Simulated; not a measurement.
# CHPSi (singlet): correlated methods under varied settings

What do other methods and options give for CHPSi (singlet) at this geometry, and how long do they take?

Method: the settings change from run to run; program: unnamed code, Gaussian basis.

19 further runs of the same task are left out: 8 that didn't finish, 11 set aside as unsound or not needed. Runs told in other sessions of the task aren't counted.

## (1) The system

The geometry is a PBE0/def2-TZVP stationary point (not a proven minimum).

4 atoms, charge 0, spin multiplicity 1.

Atoms are counted from 1 here; the program's logs count them from 0.

Bond lengths: P1–C2 1.639 Å, P1–H4 1.441 Å, C2–Si3 1.695 Å. Angles: C2–P1–H4 100.5°, P1–C2–Si3 170.7°.

## (2) MP2 on RHF/cc-pVDZ

The input, in.yaml:

```yaml
crystal:
  periodic: [false, false, false]
  atoms:
    - {symbol: P, position_ang: [0.000000, -0.091809, 1.559477]}
    - {symbol: C, position_ang: [0.000000, 0.095184, -0.068348]}
    - {symbol: Si, position_ang: [0.000000, 0.014412, -1.761754]}
    - {symbol: H, position_ang: [0.000000, 1.285451, 1.982014]}
basis:
  gaussian: {orbitals: cc-pVDZ, point_charges: [{charge: -0.50, position_ang: [4.281, 0.490, 0.977]}]}
magnetization: {spin_polarized: false}
correlation: {method: mp2, electrons: outside_noble_gas}
```

On the command line:

```sh
dft run in.yaml --threads 1 --pin off --events-out ev --progress --plain --max-ram 2393MiB
```

Standard output:

```text
Functional definition: HF
  name "HF"
  cite "Fock, Z. Phys. 61, 126 (1930) doi:10.1007/BF01340294"
  parent pbe
  exchange = exact_x
  correlation = 0
553 factors; integrals over basis functions are off by at most 1.4e-3 eV
mean field evaluation 1: about -18175.0963 eV, gradient 2.5e1 eV
mean field evaluation 2: about -18175.1425 eV, gradient 2.5e1 eV
mean field evaluation 4: about -18177.1367 eV, gradient 2.9e0 eV
mean field evaluation 8: about -18177.1895 eV, gradient 2.1e-1 eV
mean field -18177.19015083 eV, -667.9994171011 hartree, gradient 1.0e-6 eV, S^2 0.000000; 0 other end points of the search recorded, 0 dependent functions left out; unrestricted orbitals would lower it
mean field evaluation 16: about -18177.1658 eV, gradient 2.8e0 eV
11 core orbitals not correlated: weight in the atoms' cores, before any rotation towards them, 1.000 or more for the frozen orbitals, at most 0.000 for the correlated occupied ones
reference -18177.19015083 eV, -667.9994171011 hartree; 7, 7 occupied and 37, 37 virtual orbitals, 553 factors
second order -8.70560517 eV of doubles, -0.00000000 eV of singles
Total energy: -18185.89575600 eV, -668.3193421903 hartree
```

Run time: 0.57 s. Hardware: 1 thread of Arm Neoverse V1, shared host.

## (3) HF/cc-pVDZ

Changes to in.yaml since step 2:

```diff
@@ -8,4 +8,6 @@
 basis:
-  gaussian: {orbitals: cc-pVDZ, point_charges: [{charge: -0.50, position_ang: [4.281, 0.490, 0.977]}]}
+  gaussian: {orbitals: cc-pVDZ}
 magnetization: {spin_polarized: false}
-correlation: {method: mp2, electrons: outside_noble_gas}
+hamiltonian: {xc: hf}
+scf: {lower_state_search: light}
+output: {forces: true, orbitals: {seedname: orbitals}}
```

Same command.

Standard output (excerpt; [...] marks lines left out):

```text
Functional definition: HF
  name "HF"
  cite "Fock, Z. Phys. 61, 126 (1930) doi:10.1007/BF01340294"
  parent pbe
[...]
553 factors; integrals over basis functions are off by at most 1.4e-3 eV
[...]
mean field -18177.15658026 eV, -667.9981834053 hartree, gradient 1.1e-5 eV, S^2 0.000000; 0 other end points of the search recorded, 0 dependent functions left out
[...]
reference -18177.15658026 eV, -667.9981834053 hartree; 18, 18 occupied and 37, 37 virtual orbitals, 553 factors
Total energy: -18177.15658026 eV, -667.9981834053 hartree
Atom 0 at     0.000000    -0.091809     1.559477 Å, force    -0.000000     0.211856     0.137855 eV/Å
Atom 1 at     0.000000     0.095184    -0.068348 Å, force     0.000000    -0.092562    -0.215787 eV/Å
Atom 2 at     0.000000     0.014412    -1.761754 Å, force    -0.000000     0.026968     0.053242 eV/Å
Atom 3 at     0.000000     1.285451     1.982014 Å, force     0.000000    -0.146261     0.024690 eV/Å
Dipole moment:    -0.000000     0.067564    -0.017286 e Å
```

Wall time 0.63 s (1 thread of Arm Neoverse V1, shared host).

## (4) BCCD on RHF/STO-3G

Changes to in.yaml since step 3:

```diff
@@ -8,6 +8,6 @@
 basis:
-  gaussian: {orbitals: cc-pVDZ}
+  gaussian: {orbitals: STO-3G}
 magnetization: {spin_polarized: false}
-hamiltonian: {xc: hf}
-scf: {lower_state_search: light}
-output: {forces: true, orbitals: {seedname: orbitals}}
+correlation: {method: bccd, electrons: outside_noble_gas, diis_vectors: 12}
+scf: {omitted_lower_state_checks: [cluster_reference]}
+output: {forces: true}
```

Same command.

Standard output (excerpt; [...] marks lines left out):

```text
Functional definition: HF
  name "HF"
  cite "Fock, Z. Phys. 61, 126 (1930) doi:10.1007/BF01340294"
  parent pbe
[...]
268 factors; integrals over basis functions are off by at most 2.4e-5 eV
[...]
mean field -17968.02671504 eV, -660.3128026117 hartree, gradient 5.5e-6 eV, S^2 0.000000; 1 other end points of the search recorded, 0 dependent functions left out; unrestricted orbitals would lower it
11 core orbitals not correlated: weight in the atoms' cores, before any rotation towards them, 1.000 or more for the frozen orbitals, at most 0.000 for the correlated occupied ones
reference -17968.02671504 eV, -660.3128026117 hartree; 7, 7 occupied and 6, 6 virtual orbitals, 268 factors
second order -4.81109539 eV of doubles, -0.00000000 eV of singles
cycle   1  -5.02480057 eV  change   -2.1e-1 eV  update   1.1e-1
[...]
cycle  13  -5.55350215 eV  change   -3.4e-7 eV  update   1.1e-6
WARN: the results are in doubt because among natural orbitals full CI differs from the method by -0.108 eV
[...]
Total energy: -17973.58021719 eV, -660.5168900516 hartree
Atom 0 at     0.000000    -0.091809     1.559477 Å, force    -0.000000    -0.234922     1.374637 eV/Å
Atom 1 at     0.000000     0.095184    -0.068348 Å, force    -0.000000     0.195919    -1.285502 eV/Å
Atom 2 at     0.000000     0.014412    -1.761754 Å, force    -0.000000     0.077081     0.179250 eV/Å
Atom 3 at     0.000000     1.285451     1.982014 Å, force     0.000000    -0.038078    -0.268384 eV/Å
Dipole moment:    -0.000000     0.038891    -0.079076 e Å
In doubt: among natural orbitals full CI differs from the method by -0.108 eV
Checks for a lower state left out: cluster_reference
```

Run time: 0.42 s. Hardware: 1 thread of Arm Neoverse V1, shared host.

From the report: correlation -5.5535 eV; largest double amplitude 0.21. The program marks this result as in doubt; its last lines say why.

## (5) CASSCF(6,3)/STO-3G

Changes to in.yaml since step 4:

```diff
@@ -9,5 +9,3 @@
   gaussian: {orbitals: STO-3G}
-magnetization: {spin_polarized: false}
-correlation: {method: bccd, electrons: outside_noble_gas, diis_vectors: 12}
-scf: {omitted_lower_state_checks: [cluster_reference]}
-output: {forces: true}
+correlation: {active_space: {window: {electrons: 6, orbitals: 3}}}
+accuracy: high
```

Same command.

Standard output:

```text
Functional definition: HF
  name "HF"
  cite "Fock, Z. Phys. 61, 126 (1930) doi:10.1007/BF01340294"
  parent pbe
  exchange = exact_x
  correlation = 0
425 factors; integrals over basis functions are off by at most 9.5e-9 eV
mean field evaluation 1: about -17967.1339 eV, gradient 1.5e1 eV
mean field evaluation 2: about -17967.1622 eV, gradient 1.5e1 eV
mean field evaluation 4: about -17968.0064 eV, gradient 1.4e0 eV
mean field evaluation 8: about -17968.0267 eV, gradient 1.2e-2 eV
mean field evaluation 16: about -17967.9574 eV, gradient 2.8e0 eV
mean field -17968.02673998 eV, -660.3128035284 hartree, gradient 1.8e-8 eV, S^2 0.000000; 1 other end points of the search recorded, 0 dependent functions left out
reference -17968.02673998 eV, -660.3128035284 hartree; 18, 18 occupied and 6, 6 virtual orbitals, 425 factors
state -17968.02673998 eV, -660.3128035284 hartree
Total energy: -17968.02673998 eV, -660.3128035284 hartree
```

It took 0.39 s on 1 thread of Arm Neoverse V1, shared host.

From the report: 1 determinant; active occupations 2.00, 2.00, 2.00. With so small a space the active step adds no correlation: the energy is the mean field's.

## (6) BCCD/def2-SVP

Changes to in.yaml since step 5:

```diff
@@ -8,4 +8,6 @@
 basis:
-  gaussian: {orbitals: STO-3G}
-correlation: {active_space: {window: {electrons: 6, orbitals: 3}}}
-accuracy: high
+  gaussian: {orbitals: def2-SVP}
+magnetization: {spin_polarized: true, initial_magnetization: 0}
+hamiltonian: {xc: {name: PBE}}
+correlation: {method: bccd, electrons: outside_noble_gas}
+output: {forces: true}
```

Same command.

Standard output (excerpt; [...] marks lines left out):

```text
Functional definition: PBE
  name "PBE"
  cite "Perdew, Burke & Ernzerhof, Phys. Rev. Lett. 77, 3865 (1996) doi:10.1103/PhysRevLett.77.3865"
  parent pbe
[...]
522 factors; integrals over basis functions are off by at most 1.2e-3 eV
[...]
mean field -18200.34809278 eV, -668.8504557706 hartree, gradient 7.7e-6 eV, S^2 0.000000; 8 other end points of the search recorded, 0 dependent functions left out
11 core orbitals not correlated: weight in the atoms' cores, before any rotation towards them, 1.000 or more for the frozen orbitals, at most 0.000 for the correlated occupied ones
reference -18170.09027937 eV, -667.7385016373 hartree; 7, 7 occupied and 37, 37 virtual orbitals, 522 factors
second order -9.23568501 eV of doubles, -0.43627454 eV of singles
cycle   1  -9.45009547 eV  change    2.1e-1 eV  update   1.2e-1
[...]
cycle  16  -9.98479918 eV  change   -8.6e-8 eV  update   1.2e-7
[...]
Total energy: -18180.07507855 eV, -668.1054362394 hartree
Atom 0 at     0.000000    -0.091809     1.559477 Å, force    -0.000000    -0.048685     0.826587 eV/Å
Atom 1 at     0.000000     0.095184    -0.068348 Å, force    -0.000000     0.084743    -0.220911 eV/Å
Atom 2 at     0.000000     0.014412    -1.761754 Å, force     0.000000    -0.006595    -0.587701 eV/Å
Atom 3 at     0.000000     1.285451     1.982014 Å, force     0.000000    -0.029462    -0.017975 eV/Å
Dipole moment:     0.000000     0.062602     0.026592 e Å
```

Wall time 16 s (1 thread of Arm Neoverse V1, shared host).

From the report: ⟨S²⟩ of the determinant 0.000 (pure singlet: 0.00); correlation -9.9848 eV; largest double amplitude 0.12.

## (7) NEVPT2(4,5)/STO-3G

The input, in.yaml:

```yaml
crystal:
  periodic: [false, false, false]
  atoms:
    - {symbol: P, position_ang: [0.000000, -0.091809, 1.559477]}
    - {symbol: C, position_ang: [0.000000, 0.095184, -0.068348]}
    - {symbol: Si, position_ang: [0.000000, 0.014412, -1.761754]}
    - {symbol: H, position_ang: [0.000000, 1.285451, 1.982014]}
basis:
  gaussian: {orbitals: STO-3G, fitting: {mean_field: def2-universal-jkfit}}
correlation: {method: sc_nevpt2, electrons: all, active_space: {window: {electrons: 4, orbitals: 5}, states: [{multiplicity: 1, weights: [1, 0.5, 1]}]}}
accuracy: high
```

Same command.

Standard output (excerpt; [...] marks lines left out):

```text
Functional definition: HF
  name "HF"
  cite "Fock, Z. Phys. 61, 126 (1930) doi:10.1007/BF01340294"
  parent pbe
[...]
349 factors; integrals over basis functions are off by at most 8.1e-3 eV
[...]
mean field -17968.04203795 eV, -660.3133657185 hartree, gradient 8.6e-9 eV, S^2 0.000000; 1 other end points of the search recorded, 0 dependent functions left out; unrestricted orbitals would lower it
reference -17968.04203795 eV, -660.3133657185 hartree; 18, 18 occupied and 6, 6 virtual orbitals, 349 factors
state -17970.67358949 eV, -660.4100734537 hartree
state -17969.50511354 eV, -660.3671327544 hartree
state -17965.74447943 eV, -660.2289319999 hartree
state -17970.67358949 eV, -660.4100734537 hartree; corrected -17973.11100343 eV, -660.4996467639 hartree
state -17969.50511354 eV, -660.3671327544 hartree; corrected -17971.86163578 eV, -660.4537333494 hartree
state -17965.74447943 eV, -660.2289319999 hartree; corrected -17967.81107412 eV, -660.3048779542 hartree
Total energy: -17970.74115818 eV, -660.4125565571 hartree
```

It took 0.6 s on 1 thread of Arm Neoverse V1, shared host.

From the report: 52 determinants; active occupations (of the averaged states) 1.73, 1.25, 0.56, 0.30, 0.16.

## (8) MRCISD+Q(2,3)/6-31G

The input, in.yaml:

```yaml
crystal:
  periodic: [false, false, false]
  atoms:
    - {symbol: P, position_ang: [0.000000, -0.091809, 1.559477]}
    - {symbol: C, position_ang: [0.000000, 0.095184, -0.068348]}
    - {symbol: Si, position_ang: [0.000000, 0.014412, -1.761754]}
    - {symbol: H, position_ang: [0.000000, 1.285451, 1.982014]}
basis:
  gaussian: {orbitals: 6-31G}
correlation: {method: fic_mrcisd_q, electrons: outside_noble_gas, active_space: {window: {electrons: 2, orbitals: 3}}}
scf: {lower_state_search: off}
```

Launched as before.

Standard output (excerpt; [...] marks lines left out):

```text
Functional definition: HF
  name "HF"
  cite "Fock, Z. Phys. 61, 126 (1930) doi:10.1007/BF01340294"
  parent pbe
[...]
439 factors; integrals over basis functions are off by at most 2.5e-4 eV
[...]
mean field -18173.95143058 eV, -667.8803963272 hartree, gradient 3.1e-6 eV, S^2 0.000000; 0 other end points of the search recorded, 0 dependent functions left out
reference -18173.95143058 eV, -667.8803963272 hartree; 18, 18 occupied and 19, 19 virtual orbitals, 439 factors
state -18174.68516203 eV, -667.9073604604 hartree
contracted CI cycle   1: correlation 0.00000000 eV, 0.0000000000 hartree, residual 1.54e1 eV
contracted CI cycle   2: correlation -4.49249503 eV, -0.1650961474 hartree, residual 3.58e0 eV
contracted CI cycle   3: correlation -4.79323457 eV, -0.1761481215 hartree, residual 1.01e0 eV
contracted CI cycle   4: correlation -4.81851652 eV, -0.1770772161 hartree, residual 3.19e-1 eV
contracted CI cycle   5: correlation -4.82106130 eV, -0.1771707349 hartree, residual 1.08e-1 eV
contracted CI cycle   6: correlation -4.82135006 eV, -0.1771813466 hartree, residual 3.23e-2 eV
contracted CI cycle   7: correlation -4.82137720 eV, -0.1771823440 hartree, residual 1.13e-2 eV
contracted CI cycle   8: correlation -4.82138033 eV, -0.1771824592 hartree, residual 3.98e-3 eV
contracted CI cycle   9: correlation -4.82138081 eV, -0.1771824768 hartree, residual 1.66e-3 eV
state -18174.68516203 eV, -667.9073604604 hartree; corrected -18180.12729728 eV, -668.1073552423 hartree
Total energy: -18180.12729728 eV, -668.1073552423 hartree
Checks for a lower state left out: stability, starts, cluster_reference, orbital_swaps, neighbouring_geometries, increment
```

It took 1.4 s on 1 thread of Arm Neoverse V1, shared host.

From the report: 9 determinants; active occupations 1.89, 0.11, 0.00.

## (9) NEVPT2(8,7)/STO-3G

Changes to in.yaml since step 8:

```diff
@@ -8,4 +8,4 @@
 basis:
-  gaussian: {orbitals: 6-31G}
-correlation: {method: fic_mrcisd_q, electrons: outside_noble_gas, active_space: {window: {electrons: 2, orbitals: 3}}}
-scf: {lower_state_search: off}
+  gaussian: {orbitals: STO-3G}
+correlation: {method: sc_nevpt2, electrons: valence, active_space: {window: {electrons: 8, orbitals: 7}}}
+output: {forces: true}
```

Same command.

Standard output (excerpt; [...] marks lines left out):

```text
Functional definition: HF
  name "HF"
  cite "Fock, Z. Phys. 61, 126 (1930) doi:10.1007/BF01340294"
  parent pbe
[...]
268 factors; integrals over basis functions are off by at most 2.4e-5 eV
[...]
mean field -17968.02671504 eV, -660.3128026117 hartree, gradient 5.5e-6 eV, S^2 0.000000; 1 other end points of the search recorded, 0 dependent functions left out; unrestricted orbitals would lower it
reference -17968.02671504 eV, -660.3128026117 hartree; 18, 18 occupied and 6, 6 virtual orbitals, 268 factors
state -17971.40465562 eV, -660.4369396386 hartree
state -17971.40465562 eV, -660.4369396386 hartree; corrected -17972.98513054 eV, -660.4950210204 hartree
state -17971.22244497 eV, -660.4302435206 hartree
state -17971.22244497 eV, -660.4302435206 hartree; corrected -17973.16351846 eV, -660.5015766555 hartree
state -17971.22244497 eV, -660.4302435206 hartree; corrected -17973.16351846 eV, -660.5015766555 hartree
state -17971.14804925 eV, -660.4275095282 hartree
state -17971.14804925 eV, -660.4275095282 hartree; corrected -17973.19874694 eV, -660.5028712784 hartree
state -17971.14804925 eV, -660.4275095282 hartree; corrected -17973.19874694 eV, -660.5028712784 hartree
the orbitals are reached from a further start. From the first start the search ends at -17971.40448192 eV, -660.4369332552 hartree
[...]
WARN: the results are in doubt because another end's mean lies 0.257 eV lower, and its corrected mean 0.214 eV higher
Total energy: -17973.19874694 eV, -660.5028712784 hartree
Atom 0 at     0.000000    -0.091809     1.559477 Å, force    -0.000000     0.195784     1.741540 eV/Å
Atom 1 at     0.000000     0.095184    -0.068348 Å, force     0.000000     0.211537    -1.658919 eV/Å
Atom 2 at     0.000000     0.014412    -1.761754 Å, force     0.000000     0.088030     0.331996 eV/Å
Atom 3 at     0.000000     1.285451     1.982014 Å, force    -0.000000    -0.495350    -0.414617 eV/Å
Dipole moment:     0.000000     0.039049    -0.125824 e Å
In doubt: another end's mean lies 0.257 eV lower, and its corrected mean 0.214 eV higher
```

It took 4.3 s on 1 thread of Arm Neoverse V1, shared host.

From the report: 617 determinants; active occupations 1.99, 1.96, 1.85, 1.82, 0.17, 0.15, 0.05. Mind the lines of doubt at the end of the log.

## (10) MP2 on RHF/6-31G

Changes to in.yaml since step 9:

```diff
@@ -8,4 +8,4 @@
 basis:
-  gaussian: {orbitals: STO-3G}
-correlation: {method: sc_nevpt2, electrons: valence, active_space: {window: {electrons: 8, orbitals: 7}}}
-output: {forces: true}
+  gaussian: {orbitals: 6-31G}
+magnetization: {spin_polarized: false}
+correlation: {method: mp2, electrons: outside_noble_gas}
```

The command is unchanged.

Standard output:

```text
Functional definition: HF
  name "HF"
  cite "Fock, Z. Phys. 61, 126 (1930) doi:10.1007/BF01340294"
  parent pbe
  exchange = exact_x
  correlation = 0
439 factors; integrals over basis functions are off by at most 2.5e-4 eV
mean field evaluation 1: about -18172.3620 eV, gradient 2.2e1 eV
mean field evaluation 2: about -18172.3674 eV, gradient 2.2e1 eV
mean field evaluation 4: about -18173.9193 eV, gradient 2.2e0 eV
mean field evaluation 8: about -18173.9514 eV, gradient 6.7e-4 eV
mean field -18173.95143058 eV, -667.8803963272 hartree, gradient 3.1e-6 eV, S^2 0.000000; 0 other end points of the search recorded, 0 dependent functions left out; unrestricted orbitals would lower it
mean field evaluation 16: about -18174.2100 eV, gradient 1.3e-1 eV
11 core orbitals not correlated: weight in the atoms' cores, before any rotation towards them, 1.000 or more for the frozen orbitals, at most 0.000 for the correlated occupied ones
reference -18173.95143058 eV, -667.8803963272 hartree; 7, 7 occupied and 19, 19 virtual orbitals, 439 factors
second order -5.39305830 eV of doubles, -0.00000000 eV of singles
Total energy: -18179.34448888 eV, -668.0785875641 hartree
```

Run time: 0.33 s. Hardware: 1 thread of Arm Neoverse V1, shared host.

## (11) All runs side by side

 † marks a result that the program doubts.

| level | correlated | functions | energy (eV) | time |
| --- | --- | --- | --- | --- |
| MP2 on RHF/cc-pVDZ (beside a point charge) | outside noble gas | 55 | -18185.8958 | 0.57 s |
| HF/cc-pVDZ |  | 55 | -18177.1566 | 0.63 s |
| BCCD on RHF/STO-3G † | outside noble gas | 24 | -17973.5802 | 0.42 s |
| CASSCF(6,3)/STO-3G |  | 24 | -17968.0267 | 0.39 s |
| BCCD/def2-SVP (on PBE orbitals) | outside noble gas | 55 | -18180.0751 | 16 s |
| NEVPT2(4,5)/STO-3G (mean of several states) | all | 24 | -17970.7412 | 0.6 s |
| MRCISD+Q(2,3)/6-31G | outside noble gas | 37 | -18180.1273 | 1.4 s |
| NEVPT2(8,7)/STO-3G † | valence | 24 | -17973.1987 | 4.3 s |
| MP2 on RHF/6-31G | outside noble gas | 37 | -18179.3445 | 0.33 s |

## (12) What came out

```
quantity                                  value
    runs                                      9
quickest               MP2 on RHF/6-31G, 0.33 s
 slowest  BCCD/def2-SVP (on PBE orbitals), 16 s
```

In words: Total energies in different bases, with other cores or another treatment of relativity can't be set against each other. BCCD/def2-SVP (on PBE orbitals) took 49 times as long as MP2 on RHF/6-31G; the jobs differ in more than the method.
